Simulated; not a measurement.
# Tl: computed property card

Tl:
```
Tl
1.0
    3.50006     0.00000     0.00000
   -1.75003     3.03114     0.00000
    0.00000     0.00000     5.57249
Tl
2
Direct
  0.33333   0.66667   0.75000
  0.66667   0.33333   0.25000
```

Space group P6_3/mmc (No. 194), hcp (Mg type); conventional cell a = b = 3.500 Å, c = 5.572 Å, α = β = 90.00°, γ = 120.00°.

Method: plane-wave PAW r²SCAN+D4. Structure relaxed to zero pressure with the same functional. Other levels are named where they apply.

Cell and energy:

```json
{
 "volume_per_atom": "29.56 Å³",
 "density": "11.48 g/cm³"
}
```

Electronic structure:

```json
{
 "electronic_character": "metallic (no gap)",
 "Density of states at the Fermi level": "0.39 states/eV per atom (mean over ±0.08 eV)"
}
```

Measured values beside these (the calculation is for a static lattice, so differences also hold thermal and zero-point effects unless the basis says static lattice):

```tsv
quantity	measured	r²SCAN+D4	basis and source
V (Å³/atom)	27.99	29.56	static lattice; 0 K; as given in K. Lejaeghere, V. Van Speybroeck, G. Van Oost et al., Critical reviews in solid state and materials sciences (2013), arXiv:1204.2733
```

Symmetry was held in the r²SCAN+D4 relaxation. The pairwise dispersion correction was not fitted to metals. Axis ratios of metals converge slowly with the k-mesh, so a and c are less sure than the volume. Scalar-relativistic: spin–orbit coupling is off unless named, which matters more the heavier the elements.

Potentials: the later of the program's two PAW sets.
